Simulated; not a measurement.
# Property card for ScCu

ScCu:
```yaml
crystal:
  lattice:
    - [3.23736, 0.00000, 0.00000]
    - [0.00000, 3.23736, 0.00000]
    - [0.00000, 0.00000, 3.23736]
  atoms:
    - { symbol: Sc, position: [0.50000, 0.50000, 0.50000] }
    - { symbol: Cu, position: [0.00000, 0.00000, 0.00000] }
```

Space group Pm-3m (No. 221), CsCl type; conventional cell a = b = c = 3.237 Å, α = β = γ = 90.00°.

Method: r²SCAN in a plane-wave PAW code. Geometry: relaxed at this level of theory. Other levels are named where they apply.

Cell and energy:

* **Volume per atom**: 16.96 Å³
* **Density**: 5.31 g/cm³
* **Formation energy from the elements (no fitted shifts)**: -287 meV/atom

Electronic structure:

- Electronic character = metallic (no gap)
- Density of states at the Fermi level = 0.62 states/eV per atom (mean over ±0.08 eV)

Measured values beside these (the calculation is for a static lattice, so differences also hold thermal and zero-point effects unless the basis says static lattice):

| quantity | measured | r²SCAN | basis and source |
|---|---|---|---|
| ΔH_f (eV/atom) | -0.22 | -0.29 | room temperature; 298 K; as given in Amanda Wang, Ryan Kingsbury, Matthew McDermott et al., Scientific Reports (2021), doi:10.1038/s41598-021-94550-5 |

The workflow started from a Materials Project entry (that database holds measured and hypothetical structures alike); the Crystallography Open Database files this formula in space group No. 221, but the cells were not matched. Whether it is the stable phase at ambient conditions was not checked. The r²SCAN relaxation kept the symmetry of its start; whether a distortion lowers the energy is not shown. The run is not spin-polarised. The references are the lowest solids computed at this level, not always the standard phases.

Potentials: the later of the program's two PAW sets.
